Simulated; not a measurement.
# BHO (singlet): wB97M-V, B2PLYP over a scan of the distance B1–H3, 6-31G

How well do these functionals follow the top wave-function level for BHO (singlet) over a scan of the distance B1–H3?

Program: an electronic-structure code, Gaussian basis. Level of theory: 6-31G, all electrons in the functionals, frozen cores in the correlation of double hybrids and RPA. These are calculated values, not measurements.

Plan: wB97M-V, B2PLYP, at 0.932 Å; 1.039 Å; 1.173 Å; 1.276 Å; 1.444 Å; 1.580 Å; 1.872 Å; 2.184 Å; 2.535 Å; 3.111 Å; 4.049 Å.

27 further runs of the same task are left out: 4 for a known fault of the program, 2 for a mislabelled method, 16 that didn't finish, 5 set aside as unsound or not needed.

## Step 1: What is computed

The geometry derives from a PBE0/def2-TZVP stationary point (not a proven minimum). One bond is set to the value named and the two fragments are kept rigid.

3 atoms, charge 0, spin multiplicity 1.

Atoms are counted from 1 here; the program's logs count them from 0.

Bond lengths: B1–O2 1.198 Å, B1–H3 1.173 Å. Angles: O2–B1–H3 180.0°.

No dispersion term is added; wB97M-V holds VV10 nonlocal correlation.

The geometry shown and the zero of energy belong to the point 1.173 Å. The yardstick, FCI, and other wave-function levels (R restricted, U unrestricted, valence and pair active spaces) come from earlier runs.

## Step 2: wB97M-V, 0.932 Å

in.yaml

```yaml
crystal:
  periodic: [false, false, false]
  atoms:
    - {symbol: B, position_ang: [0.000000, 0.000000, 0.088654]}
    - {symbol: O, position_ang: [0.000000, 0.000000, -1.109307]}
    - {symbol: H, position_ang: [0.000000, 0.000000, 1.020654]}
basis:
  gaussian: {orbitals: 6-31G}
hamiltonian: {xc: {name: wB97M-V}}
output: {forces: true, orbitals: {seedname: orbitals}}
```

On the command line:

```sh
> dft run in.yaml --threads 1 --pin off --events-out ev --progress --plain --max-ram 2393MiB
```

The log of the run (excerpt; [...] marks lines left out):

```text
Functional definition: wB97M-V
  name "wB97M-V"
  cite "Mardirossian & Head-Gordon, J. Chem. Phys. 144, 214110 (2016) doi:10.1063/1.4952647"
  cite "Becke, J. Chem. Phys. 107, 8554 (1997) doi:10.1063/1.475007"
  cite "Vydrov & Van Voorhis, J. Chem. Phys. 133, 244103 (2010) doi:10.1063/1.3521275"
  # Of w^i u^j: cxij and so on, Table III.
[...]
  gx(w, u) = 1 - cx + cx01*u + cx10*w
  gss(w, u) = css00 + css04*u^4 + css10*w + css20*w^2 + css43*w^4*u^3
  gos(w, u) = cos00 + cos10*w + (cos20 + cos21*u)*w^2 + (cos60 + cos61*u)*w^6
[...]
      + integral(e_c_pw_mod_opposite_spin*gos(b97_w_opposite, b97_u_opposite)) + vv10(b, c)
233 factors; integrals over basis functions are off by at most 1.1e-4 eV
91 factors; integrals over basis functions are off by at most 4.9e-6 eV
[...]
mean field -2737.39981962 eV, -100.5975878947 hartree, gradient 3.1e-5 eV, S^2 0.000000; 0 other end points of the search recorded, 0 dependent functions left out
[...]
reference -2737.39983876 eV, -100.5975885980 hartree; 7, 7 occupied and 13, 13 virtual orbitals, 233 factors
Total energy: -2737.39983876 eV, -100.5975885980 hartree
Atom 0 at     0.000000     0.000000     0.088654 Å, force    -0.000000     0.000000   -10.839558 eV/Å
Atom 1 at     0.000000     0.000000    -1.109307 Å, force     0.000000     0.000000    -1.493038 eV/Å
Atom 2 at     0.000000     0.000000     1.020654 Å, force     0.000000    -0.000000    12.332595 eV/Å
Dipole moment:     0.000000     0.000000     0.545749 e Å
```

Run time: 1.2 s. Hardware: 1 thread of Arm Neoverse V1, shared host.

## Step 3: wB97M-V, 1.039 Å

in.yaml

```yaml
crystal:
  periodic: [false, false, false]
  atoms:
    - {symbol: B, position_ang: [0.000000, 0.000000, 0.052987]}
    - {symbol: O, position_ang: [0.000000, 0.000000, -1.144974]}
    - {symbol: H, position_ang: [0.000000, 0.000000, 1.091987]}
basis:
  gaussian: {orbitals: 6-31G}
hamiltonian: {xc: {name: wB97M-V}}
output: {orbitals: {seedname: orbitals}}
```

Same command.

The log of the run (excerpt; [...] marks lines left out):

```text
Functional definition: wB97M-V
  name "wB97M-V"
  cite "Mardirossian & Head-Gordon, J. Chem. Phys. 144, 214110 (2016) doi:10.1063/1.4952647"
  cite "Becke, J. Chem. Phys. 107, 8554 (1997) doi:10.1063/1.475007"
  cite "Vydrov & Van Voorhis, J. Chem. Phys. 133, 244103 (2010) doi:10.1063/1.3521275"
  # Of w^i u^j: cxij and so on, Table III.
[...]
  gx(w, u) = 1 - cx + cx01*u + cx10*w
  gss(w, u) = css00 + css04*u^4 + css10*w + css20*w^2 + css43*w^4*u^3
  gos(w, u) = cos00 + cos10*w + (cos20 + cos21*u)*w^2 + (cos60 + cos61*u)*w^6
[...]
      + integral(e_c_pw_mod_opposite_spin*gos(b97_w_opposite, b97_u_opposite)) + vv10(b, c)
233 factors; integrals over basis functions are off by at most 1.6e-4 eV
91 factors; integrals over basis functions are off by at most 5.1e-6 eV
[...]
mean field -2738.28908824 eV, -100.6302679140 hartree, gradient 3.4e-5 eV, S^2 0.000000; 0 other end points of the search recorded, 0 dependent functions left out
reference -2738.28910743 eV, -100.6302686190 hartree; 7, 7 occupied and 13, 13 virtual orbitals, 233 factors
Total energy: -2738.28910743 eV, -100.6302686190 hartree
```

It took 0.99 s on 1 thread of Arm Neoverse V1, shared host.

## Step 4: wB97M-V, 1.173 Å

in.yaml

```yaml
crystal:
  periodic: [false, false, false]
  atoms:
    - {symbol: B, position_ang: [0.000000, 0.000000, 0.008418]}
    - {symbol: O, position_ang: [0.000000, 0.000000, -1.189543]}
    - {symbol: H, position_ang: [0.000000, 0.000000, 1.181125]}
basis:
  gaussian: {orbitals: 6-31G}
hamiltonian: {xc: {name: wB97M-V}}
output: {forces: true, orbitals: {seedname: orbitals}}
```

Launched as before.

The log of the run (excerpt; [...] marks lines left out):

```text
Functional definition: wB97M-V
  name "wB97M-V"
  cite "Mardirossian & Head-Gordon, J. Chem. Phys. 144, 214110 (2016) doi:10.1063/1.4952647"
  cite "Becke, J. Chem. Phys. 107, 8554 (1997) doi:10.1063/1.475007"
  cite "Vydrov & Van Voorhis, J. Chem. Phys. 133, 244103 (2010) doi:10.1063/1.3521275"
  # Of w^i u^j: cxij and so on, Table III.
[...]
  gx(w, u) = 1 - cx + cx01*u + cx10*w
  gss(w, u) = css00 + css04*u^4 + css10*w + css20*w^2 + css43*w^4*u^3
  gos(w, u) = cos00 + cos10*w + (cos20 + cos21*u)*w^2 + (cos60 + cos61*u)*w^6
[...]
      + integral(e_c_pw_mod_opposite_spin*gos(b97_w_opposite, b97_u_opposite)) + vv10(b, c)
233 factors; integrals over basis functions are off by at most 1.9e-4 eV
91 factors; integrals over basis functions are off by at most 5.3e-6 eV
[...]
mean field -2738.56306651 eV, -100.6403364296 hartree, gradient 3.8e-5 eV, S^2 0.000000; 0 other end points of the search recorded, 0 dependent functions left out
[...]
reference -2738.56308583 eV, -100.6403371394 hartree; 7, 7 occupied and 13, 13 virtual orbitals, 233 factors
Total energy: -2738.56308583 eV, -100.6403371394 hartree
Atom 0 at     0.000000     0.000000     0.008418 Å, force     0.000000     0.000000     2.067314 eV/Å
Atom 1 at     0.000000     0.000000    -1.189543 Å, force    -0.000000     0.000000    -1.806825 eV/Å
Atom 2 at     0.000000     0.000000     1.181125 Å, force    -0.000000    -0.000000    -0.260488 eV/Å
Dipole moment:    -0.000000     0.000000     0.551002 e Å
```

Wall time 1.2 s (1 thread of Arm Neoverse V1, shared host).

## Step 5: wB97M-V, 1.276 Å

in.yaml

```yaml
crystal:
  periodic: [false, false, false]
  atoms:
    - {symbol: B, position_ang: [0.000000, 0.000000, -0.026013]}
    - {symbol: O, position_ang: [0.000000, 0.000000, -1.223974]}
    - {symbol: H, position_ang: [0.000000, 0.000000, 1.249987]}
basis:
  gaussian: {orbitals: 6-31G}
hamiltonian: {xc: {name: wB97M-V}}
output: {orbitals: {seedname: orbitals}}
```

Launched as before.

The log of the run (excerpt; [...] marks lines left out):

```text
Functional definition: wB97M-V
  name "wB97M-V"
  cite "Mardirossian & Head-Gordon, J. Chem. Phys. 144, 214110 (2016) doi:10.1063/1.4952647"
  cite "Becke, J. Chem. Phys. 107, 8554 (1997) doi:10.1063/1.475007"
  cite "Vydrov & Van Voorhis, J. Chem. Phys. 133, 244103 (2010) doi:10.1063/1.3521275"
  # Of w^i u^j: cxij and so on, Table III.
[...]
  gx(w, u) = 1 - cx + cx01*u + cx10*w
  gss(w, u) = css00 + css04*u^4 + css10*w + css20*w^2 + css43*w^4*u^3
  gos(w, u) = cos00 + cos10*w + (cos20 + cos21*u)*w^2 + (cos60 + cos61*u)*w^6
[...]
      + integral(e_c_pw_mod_opposite_spin*gos(b97_w_opposite, b97_u_opposite)) + vv10(b, c)
233 factors; integrals over basis functions are off by at most 2.2e-4 eV
91 factors; integrals over basis functions are off by at most 5.1e-6 eV
[...]
mean field -2738.41324060 eV, -100.6348304289 hartree, gradient 4.1e-5 eV, S^2 0.000000; 0 other end points of the search recorded, 0 dependent functions left out
reference -2738.41326006 eV, -100.6348311439 hartree; 7, 7 occupied and 13, 13 virtual orbitals, 233 factors
Total energy: -2738.41326006 eV, -100.6348311439 hartree
```

Run time: 0.99 s. Hardware: 1 thread of Arm Neoverse V1, shared host.

From 1.173 Å: +14.5 kJ/mol.

## Step 6: wB97M-V, 1.444 Å

in.yaml

```yaml
crystal:
  periodic: [false, false, false]
  atoms:
    - {symbol: B, position_ang: [0.000000, 0.000000, -0.082013]}
    - {symbol: O, position_ang: [0.000000, 0.000000, -1.279974]}
    - {symbol: H, position_ang: [0.000000, 0.000000, 1.361987]}
basis:
  gaussian: {orbitals: 6-31G}
hamiltonian: {xc: {name: wB97M-V}}
output: {forces: true, orbitals: {seedname: orbitals}}
```

Launched as before.

The log of the run (excerpt; [...] marks lines left out):

```text
Functional definition: wB97M-V
  name "wB97M-V"
  cite "Mardirossian & Head-Gordon, J. Chem. Phys. 144, 214110 (2016) doi:10.1063/1.4952647"
  cite "Becke, J. Chem. Phys. 107, 8554 (1997) doi:10.1063/1.475007"
  cite "Vydrov & Van Voorhis, J. Chem. Phys. 133, 244103 (2010) doi:10.1063/1.3521275"
  # Of w^i u^j: cxij and so on, Table III.
[...]
  gx(w, u) = 1 - cx + cx01*u + cx10*w
  gss(w, u) = css00 + css04*u^4 + css10*w + css20*w^2 + css43*w^4*u^3
  gos(w, u) = cos00 + cos10*w + (cos20 + cos21*u)*w^2 + (cos60 + cos61*u)*w^6
[...]
      + integral(e_c_pw_mod_opposite_spin*gos(b97_w_opposite, b97_u_opposite)) + vv10(b, c)
233 factors; integrals over basis functions are off by at most 2.2e-4 eV
91 factors; integrals over basis functions are off by at most 5.6e-6 eV
[...]
mean field -2737.83544701 eV, -100.6135969062 hartree, gradient 4.4e-5 eV, S^2 0.000000; 0 other end points of the search recorded, 0 dependent functions left out
[...]
reference -2737.83546674 eV, -100.6135976311 hartree; 7, 7 occupied and 13, 13 virtual orbitals, 233 factors
Total energy: -2737.83546674 eV, -100.6135976311 hartree
Atom 0 at     0.000000     0.000000    -0.082013 Å, force     0.000000     0.000000     6.123269 eV/Å
Atom 1 at     0.000000     0.000000    -1.279974 Å, force    -0.000000     0.000000    -1.970503 eV/Å
Atom 2 at     0.000000     0.000000     1.361987 Å, force    -0.000000    -0.000000    -4.152766 eV/Å
Dipole moment:    -0.000000     0.000000     0.550676 e Å
```

Run time: 1.2 s. Hardware: 1 thread of Arm Neoverse V1, shared host.

From 1.173 Å: +70.2 kJ/mol.

## Step 7: wB97M-V, 1.580 Å

in.yaml

```yaml
crystal:
  periodic: [false, false, false]
  atoms:
    - {symbol: B, position_ang: [0.000000, 0.000000, -0.127346]}
    - {symbol: O, position_ang: [0.000000, 0.000000, -1.325307]}
    - {symbol: H, position_ang: [0.000000, 0.000000, 1.452654]}
basis:
  gaussian: {orbitals: 6-31G}
hamiltonian: {xc: {name: wB97M-V}}
output: {orbitals: {seedname: orbitals}}
```

The command is unchanged.

The log of the run (excerpt; [...] marks lines left out):

```text
Functional definition: wB97M-V
  name "wB97M-V"
  cite "Mardirossian & Head-Gordon, J. Chem. Phys. 144, 214110 (2016) doi:10.1063/1.4952647"
  cite "Becke, J. Chem. Phys. 107, 8554 (1997) doi:10.1063/1.475007"
  cite "Vydrov & Van Voorhis, J. Chem. Phys. 133, 244103 (2010) doi:10.1063/1.3521275"
  # Of w^i u^j: cxij and so on, Table III.
[...]
  gx(w, u) = 1 - cx + cx01*u + cx10*w
  gss(w, u) = css00 + css04*u^4 + css10*w + css20*w^2 + css43*w^4*u^3
  gos(w, u) = cos00 + cos10*w + (cos20 + cos21*u)*w^2 + (cos60 + cos61*u)*w^6
[...]
      + integral(e_c_pw_mod_opposite_spin*gos(b97_w_opposite, b97_u_opposite)) + vv10(b, c)
233 factors; integrals over basis functions are off by at most 2.3e-4 eV
91 factors; integrals over basis functions are off by at most 6.0e-6 eV
[...]
mean field -2737.23196579 eV, -100.5914193803 hartree, gradient 4.7e-5 eV, S^2 0.000000; 0 other end points of the search recorded, 0 dependent functions left out
reference -2737.23198575 eV, -100.5914201138 hartree; 7, 7 occupied and 13, 13 virtual orbitals, 233 factors
Total energy: -2737.23198575 eV, -100.5914201138 hartree
```

Wall time 0.99 s (1 thread of Arm Neoverse V1, shared host).

From 1.173 Å: +128.4 kJ/mol.

## Step 8: wB97M-V, 1.872 Å

in.yaml

```yaml
crystal:
  periodic: [false, false, false]
  atoms:
    - {symbol: B, position_ang: [0.000000, 0.000000, -0.224680]}
    - {symbol: O, position_ang: [0.000000, 0.000000, -1.422641]}
    - {symbol: H, position_ang: [0.000000, 0.000000, 1.647320]}
basis:
  gaussian: {orbitals: 6-31G}
magnetization: {spin_polarized: true, initial_magnetization: 0}
hamiltonian: {xc: {name: wB97M-V}}
output: {forces: true, orbitals: {seedname: orbitals}}
```

Launched as before.

The log of the run (excerpt; [...] marks lines left out):

```text
Functional definition: wB97M-V
  name "wB97M-V"
  cite "Mardirossian & Head-Gordon, J. Chem. Phys. 144, 214110 (2016) doi:10.1063/1.4952647"
  cite "Becke, J. Chem. Phys. 107, 8554 (1997) doi:10.1063/1.475007"
  cite "Vydrov & Van Voorhis, J. Chem. Phys. 133, 244103 (2010) doi:10.1063/1.3521275"
  # Of w^i u^j: cxij and so on, Table III.
[...]
  gx(w, u) = 1 - cx + cx01*u + cx10*w
  gss(w, u) = css00 + css04*u^4 + css10*w + css20*w^2 + css43*w^4*u^3
  gos(w, u) = cos00 + cos10*w + (cos20 + cos21*u)*w^2 + (cos60 + cos61*u)*w^6
[...]
      + integral(e_c_pw_mod_opposite_spin*gos(b97_w_opposite, b97_u_opposite)) + vv10(b, c)
233 factors; integrals over basis functions are off by at most 2.0e-4 eV
91 factors; integrals over basis functions are off by at most 7.8e-6 eV
[...]
mean field -2735.87078621 eV, -100.5413969534 hartree, gradient 7.6e-5 eV, S^2 0.000000; 0 other end points of the search recorded, 0 dependent functions left out
[...]
reference -2735.87080662 eV, -100.5413977036 hartree; 7, 7 occupied and 13, 13 virtual orbitals, 233 factors
Total energy: -2735.87080662 eV, -100.5413977036 hartree
Atom 0 at     0.000000     0.000000    -0.224680 Å, force     0.000000    -0.000000     6.614312 eV/Å
Atom 1 at     0.000000     0.000000    -1.422641 Å, force    -0.000000     0.000000    -2.080545 eV/Å
Atom 2 at     0.000000     0.000000     1.647320 Å, force    -0.000000     0.000000    -4.533767 eV/Å
Dipole moment:     0.000000     0.000000     0.555211 e Å
```

Wall time 1.7 s (1 thread of Arm Neoverse V1, shared host).

From the report: ⟨S²⟩ of the determinant 0.000 (pure singlet: 0.00).

From 1.173 Å: +259.8 kJ/mol.

## Step 9: wB97M-V, 2.184 Å

in.yaml

```yaml
crystal:
  periodic: [false, false, false]
  atoms:
    - {symbol: B, position_ang: [0.000000, 0.000000, 0.328680]}
    - {symbol: O, position_ang: [0.000000, 0.000000, 1.526641]}
    - {symbol: H, position_ang: [0.000000, 0.000000, -1.855320]}
basis:
  gaussian: {orbitals: 6-31G}
magnetization: {spin_polarized: true, initial_magnetization: 0}
hamiltonian: {xc: {name: wB97M-V}}
output: {orbitals: {seedname: orbitals}}
```

Same command.

The log of the run (excerpt; [...] marks lines left out):

```text
Functional definition: wB97M-V
  name "wB97M-V"
  cite "Mardirossian & Head-Gordon, J. Chem. Phys. 144, 214110 (2016) doi:10.1063/1.4952647"
  cite "Becke, J. Chem. Phys. 107, 8554 (1997) doi:10.1063/1.475007"
  cite "Vydrov & Van Voorhis, J. Chem. Phys. 133, 244103 (2010) doi:10.1063/1.3521275"
  # Of w^i u^j: cxij and so on, Table III.
[...]
  gx(w, u) = 1 - cx + cx01*u + cx10*w
  gss(w, u) = css00 + css04*u^4 + css10*w + css20*w^2 + css43*w^4*u^3
  gos(w, u) = cos00 + cos10*w + (cos20 + cos21*u)*w^2 + (cos60 + cos61*u)*w^6
[...]
      + integral(e_c_pw_mod_opposite_spin*gos(b97_w_opposite, b97_u_opposite)) + vv10(b, c)
233 factors; integrals over basis functions are off by at most 1.1e-4 eV
91 factors; integrals over basis functions are off by at most 1.1e-5 eV
[...]
mean field -2734.55992827 eV, -100.4932238126 hartree, gradient 2.3e-5 eV, S^2 0.093029; 3 other end points of the search recorded, 0 dependent functions left out
reference -2734.55994922 eV, -100.4932245825 hartree; 7, 7 occupied and 13, 13 virtual orbitals, 233 factors
Total energy: -2734.55994922 eV, -100.4932245825 hartree
```

Run time: 3.5 s. Hardware: 1 thread of Arm Neoverse V1, shared host.

From the report: ⟨S²⟩ of the determinant 0.093 (pure singlet: 0.00).

From 1.173 Å: +386.2 kJ/mol.

## Step 10: wB97M-V, 2.535 Å

in.yaml

```yaml
crystal:
  periodic: [false, false, false]
  atoms:
    - {symbol: B, position_ang: [0.000000, 0.000000, -0.445680]}
    - {symbol: O, position_ang: [0.000000, 0.000000, -1.643641]}
    - {symbol: H, position_ang: [0.000000, 0.000000, 2.089320]}
basis:
  gaussian: {orbitals: 6-31G}
magnetization: {spin_polarized: true, initial_magnetization: 0}
hamiltonian: {xc: {name: wB97M-V}}
output: {orbitals: {seedname: orbitals}}
```

Same command.

The log of the run (excerpt; [...] marks lines left out):

```text
Functional definition: wB97M-V
  name "wB97M-V"
  cite "Mardirossian & Head-Gordon, J. Chem. Phys. 144, 214110 (2016) doi:10.1063/1.4952647"
  cite "Becke, J. Chem. Phys. 107, 8554 (1997) doi:10.1063/1.475007"
  cite "Vydrov & Van Voorhis, J. Chem. Phys. 133, 244103 (2010) doi:10.1063/1.3521275"
  # Of w^i u^j: cxij and so on, Table III.
[...]
  gx(w, u) = 1 - cx + cx01*u + cx10*w
  gss(w, u) = css00 + css04*u^4 + css10*w + css20*w^2 + css43*w^4*u^3
  gos(w, u) = cos00 + cos10*w + (cos20 + cos21*u)*w^2 + (cos60 + cos61*u)*w^6
[...]
      + integral(e_c_pw_mod_opposite_spin*gos(b97_w_opposite, b97_u_opposite)) + vv10(b, c)
233 factors; integrals over basis functions are off by at most 1.1e-4 eV
91 factors; integrals over basis functions are off by at most 1.5e-5 eV
[...]
mean field -2733.75892386 eV, -100.4637874436 hartree, gradient 2.7e-5 eV, S^2 0.673669; 3 other end points of the search recorded, 0 dependent functions left out
reference -2733.75894542 eV, -100.4637882360 hartree; 7, 7 occupied and 13, 13 virtual orbitals, 233 factors
Total energy: -2733.75894542 eV, -100.4637882360 hartree
```

Run time: 4.5 s. Hardware: 1 thread of Arm Neoverse V1, shared host.

From the report: ⟨S²⟩ of the determinant 0.674 (pure singlet: 0.00). The determinant is far from a pure spin state, so its energy mixes those of several spin states (harmless only where they are near-degenerate, as at dissociation).

From 1.173 Å: +463.5 kJ/mol.

## Step 11: wB97M-V, 3.111 Å

in.yaml

```yaml
crystal:
  periodic: [false, false, false]
  atoms:
    - {symbol: B, position_ang: [0.000000, 0.000000, -0.637680]}
    - {symbol: O, position_ang: [0.000000, 0.000000, -1.835641]}
    - {symbol: H, position_ang: [0.000000, 0.000000, 2.473320]}
basis:
  gaussian: {orbitals: 6-31G}
magnetization: {spin_polarized: true, initial_magnetization: 0}
hamiltonian: {xc: {name: wB97M-V}}
output: {forces: true, orbitals: {seedname: orbitals}}
```

The command is unchanged.

The log of the run (excerpt; [...] marks lines left out):

```text
Functional definition: wB97M-V
  name "wB97M-V"
  cite "Mardirossian & Head-Gordon, J. Chem. Phys. 144, 214110 (2016) doi:10.1063/1.4952647"
  cite "Becke, J. Chem. Phys. 107, 8554 (1997) doi:10.1063/1.475007"
  cite "Vydrov & Van Voorhis, J. Chem. Phys. 133, 244103 (2010) doi:10.1063/1.3521275"
  # Of w^i u^j: cxij and so on, Table III.
[...]
  gx(w, u) = 1 - cx + cx01*u + cx10*w
  gss(w, u) = css00 + css04*u^4 + css10*w + css20*w^2 + css43*w^4*u^3
  gos(w, u) = cos00 + cos10*w + (cos20 + cos21*u)*w^2 + (cos60 + cos61*u)*w^6
[...]
      + integral(e_c_pw_mod_opposite_spin*gos(b97_w_opposite, b97_u_opposite)) + vv10(b, c)
233 factors; integrals over basis functions are off by at most 1.8e-4 eV
91 factors; integrals over basis functions are off by at most 2.6e-5 eV
[...]
mean field -2733.39678117 eV, -100.4504789451 hartree, gradient 2.3e-5 eV, S^2 0.952188; 3 other end points of the search recorded, 0 dependent functions left out
[...]
reference -2733.39680359 eV, -100.4504797690 hartree; 7, 7 occupied and 13, 13 virtual orbitals, 233 factors
Total energy: -2733.39680359 eV, -100.4504797690 hartree
Atom 0 at     0.000000     0.000000    -0.637680 Å, force     0.000000     0.000000     2.519625 eV/Å
Atom 1 at     0.000000     0.000000    -1.835641 Å, force    -0.000000    -0.000000    -2.282568 eV/Å
Atom 2 at     0.000000     0.000000     2.473320 Å, force     0.000000     0.000000    -0.237057 eV/Å
Dipole moment:    -0.000000    -0.000000     0.532175 e Å
```

Wall time 6 s (1 thread of Arm Neoverse V1, shared host).

From the report: ⟨S²⟩ of the determinant 0.952 (pure singlet: 0.00). The determinant is far from a pure spin state, so its energy mixes those of several spin states (harmless only where they are near-degenerate, as at dissociation).

From 1.173 Å: +498.5 kJ/mol.

## Step 12: wB97M-V, 4.049 Å

in.yaml

```yaml
crystal:
  periodic: [false, false, false]
  atoms:
    - {symbol: B, position_ang: [0.000000, 0.000000, -0.950346]}
    - {symbol: O, position_ang: [0.000000, 0.000000, -2.148307]}
    - {symbol: H, position_ang: [0.000000, 0.000000, 3.098654]}
basis:
  gaussian: {orbitals: 6-31G}
magnetization: {spin_polarized: true, initial_magnetization: 0}
hamiltonian: {xc: {name: wB97M-V}}
output: {orbitals: {seedname: orbitals}}
```

Launched as before.

The log of the run (excerpt; [...] marks lines left out):

```text
Functional definition: wB97M-V
  name "wB97M-V"
  cite "Mardirossian & Head-Gordon, J. Chem. Phys. 144, 214110 (2016) doi:10.1063/1.4952647"
  cite "Becke, J. Chem. Phys. 107, 8554 (1997) doi:10.1063/1.475007"
  cite "Vydrov & Van Voorhis, J. Chem. Phys. 133, 244103 (2010) doi:10.1063/1.3521275"
  # Of w^i u^j: cxij and so on, Table III.
[...]
  gx(w, u) = 1 - cx + cx01*u + cx10*w
  gss(w, u) = css00 + css04*u^4 + css10*w + css20*w^2 + css43*w^4*u^3
  gos(w, u) = cos00 + cos10*w + (cos20 + cos21*u)*w^2 + (cos60 + cos61*u)*w^6
[...]
      + integral(e_c_pw_mod_opposite_spin*gos(b97_w_opposite, b97_u_opposite)) + vv10(b, c)
233 factors; integrals over basis functions are off by at most 3.0e-4 eV
91 factors; integrals over basis functions are off by at most 3.1e-5 eV
[...]
mean field -2733.32125806 eV, -100.4477035221 hartree, gradient 4.4e-5 eV, S^2 1.007860; 1 other end points of the search recorded, 0 dependent functions left out
reference -2733.32128459 eV, -100.4477044969 hartree; 7, 7 occupied and 13, 13 virtual orbitals, 233 factors
Total energy: -2733.32128459 eV, -100.4477044969 hartree
```

Wall time 3.7 s (1 thread of Arm Neoverse V1, shared host).

From the report: ⟨S²⟩ of the determinant 1.008 (pure singlet: 0.00). The determinant is far from a pure spin state, so its energy mixes those of several spin states (harmless only where they are near-degenerate, as at dissociation).

From 1.173 Å: +505.8 kJ/mol.

(Part 1 of 2 ends here.)
